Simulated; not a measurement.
Q: Li (bcc (W type), space group No. 229) is relaxed with DFT-LDA with PAW potentials. What lattice parameters of the conventional cell result?

A: a = 3.363 Å.

Measured, for comparison: a (Å) 3.449 [static lattice; 0 K; as given in Gábor I. Csonka, John P. Perdew, Adrienn Ruzsinszky et al., Physical Review B (2009), arXiv:0903.4037] against 3.363. The calculation is for a static lattice.

Space group Im-3m (bcc (W type)). The cell was relaxed with LDA under the symmetry of its start.

Potentials: the earlier of the program's two PAW sets. The files were generated under PBE; for other functionals the program regenerates the frozen cores, and for LDA and PBEsol the local potential too.
